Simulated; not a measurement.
Q: AlN (zinc blende, space group No. 216) is relaxed with r²SCAN in a plane-wave PAW code. What lattice parameters of the conventional cell result?

A: a = 4.370 Å.

Q: Is it a metal or does it have a gap at this level?

A: A gap of 3.94 eV, indirect.

Measured, for comparison: gap (eV) 5.34 [temperature not stated; as given in Daiki Deguchi, Kazunori Sato, Hiori Kino et al., Japanese Journal of Applied Physics (2016), arXiv:1512.06930] against 3.94. The calculation is for a static lattice.

Space group F-43m (zinc blende). The cell was relaxed with r²SCAN under the symmetry of its start.

Potentials: the later of the program's two PAW sets.
